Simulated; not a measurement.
AlN, first-principles data

AlN:
```
AlN
1.0
    0.00000     2.18475     2.18475
    2.18475     0.00000     2.18475
    2.18475     2.18475     0.00000
Al N
1 1
Direct
  0.00000   0.00000   0.00000
  0.25000   0.25000   0.25000
```

Space group F-43m (No. 216), zinc blende; conventional cell a = b = c = 4.370 Å, α = β = γ = 90.00°.

Method: plane-wave PAW r²SCAN. Geometry: relaxed at this level of theory. Other levels are named where they apply.

### Cell and energy

```json
{
  "volume_per_atom": "10.43 Å³",
  "density": "3.26 g/cm³",
  "Formation energy from the elements (no fitted shifts)": "-154 kJ/mol of atoms"
}
```

### Electronic structure

```json
{
  "band_gap": "3.93 eV (indirect)",
  "valence_band_maximum": "at Γ",
  "conduction_band_minimum": "at X (3 equivalent valleys)",
  "smallest_direct_gap_on_the_standard_path": "4.84 eV",
  "electron_effective_mass": "0.33, 0.33, 0.51 mₑ (principal values)",
  "Hole effective mass, band 1 of 3 at the edge": "1.4 along [100], 4.3 along [111] (mₑ)",
  "Hole effective mass, band 2 of 3 at the edge": "1.4 along [100], 1.4 along [110], 4.3 along [111] (mₑ)",
  "Hole effective mass, band 3 of 3 at the edge": "0.33 along [100], 0.27 along [110], 0.25 along [111] (mₑ)",
  "HSE06 gap on the r²SCAN cell": "4.55 eV"
}
```

### Mechanics

```json
{
 "Bulk modulus (Birch–Murnaghan fit)": "210 GPa",
 "Pressure derivative B′": "3.8",
 "Elastic constants (relaxed ions, GPa)": "C11 = 308, C12 = 162, C44 = 197",
 "mechanical_stability": "stable (all eigenvalues of C positive)",
 "hill_bulk_and_shear_moduli": "210 and 132 GPa",
 "Young's modulus": "328 GPa",
 "Poisson's ratio": "0.24",
 "debye_temperature_from_the_elastic_constants": "962 K",
 "Piezoelectric stress constants (proper, relaxed ions, C/m²)": "e14 = e25 = e36 = 0.51"
}
```

### Dielectric response

```json
{
  "Electronic dielectric constant ε∞ (DFPT)": "4.26",
  "Static dielectric constant ε0 (ions relaxed, cell fixed)": "8.02",
  "Born charges (a third of the trace)": "Al +2.54, N -2.54 e",
  "Largest static χ(2) component": "0.61 pm/V"
}
```

### Phonons

```json
{
 "Highest zone-centre frequency (without LO–TO term)": "664 cm⁻¹",
 "zone_centre_stability": "no imaginary mode at Γ",
 "dynamical_stability_on_the_path": "stable (no imaginary branch)",
 "zero_point_energy": "99.0 meV/atom",
 "Vibrational entropy at 300 K": "9.9 J/(K·mol of atoms)"
}
```

### Charges

```json
{
  "bader_charges": "Al +2.48, N -2.48 e"
}
```

Measured values beside these (the calculation is for a static lattice, so differences also hold thermal and zero-point effects unless the basis says static lattice):

| quantity | measured | r²SCAN | basis and source |
|---|---|---|---|
| gap (eV) | 5.34 | 3.93; HSE06 4.55 | temperature not stated; as given in Daiki Deguchi, Kazunori Sato, Hiori Kino et al., Japanese Journal of Applied Physics (2016), arXiv:1512.06930 |

The cell was relaxed with r²SCAN under the symmetry of its start. Signs of piezoelectric constants follow the polarity of the cell as given. The references are the lowest solids computed at this level, not always the standard phases (solids in place of the gases).

Potentials: the earlier of the program's two PAW sets. The files were generated under PBE; for other functionals the program regenerates the frozen cores, and for LDA and PBEsol the local potential too.
